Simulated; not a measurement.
Zinc-blende CuCl

Calculation: r²SCAN (plane waves, PAW).

Run with plane-wave cutoff 560 eV, 12×12×12 k mesh, Fermi–Dirac smearing 0.01 eV, no spin polarisation, scalar-relativistic PAW data made under PBE.

Cell: measured lattice: a = b = c = 5.4140 Å, α = β = γ = 90.00°.

```
Quantity             Value
--------  ----------------
band gap  0.91 eV (direct)
```

Measured, for comparison: band gap 3.39 eV (2 K, zero-point motion not removed; as tabulated in arXiv:1206.3780). Computed (rounded) less measured: band gap -2.48 eV.

Note: cell and atoms aren't relaxed at this level (pressure -1.7 GPa).

Computed values are for the static lattice.

Computing time: very roughly 11 core-seconds.
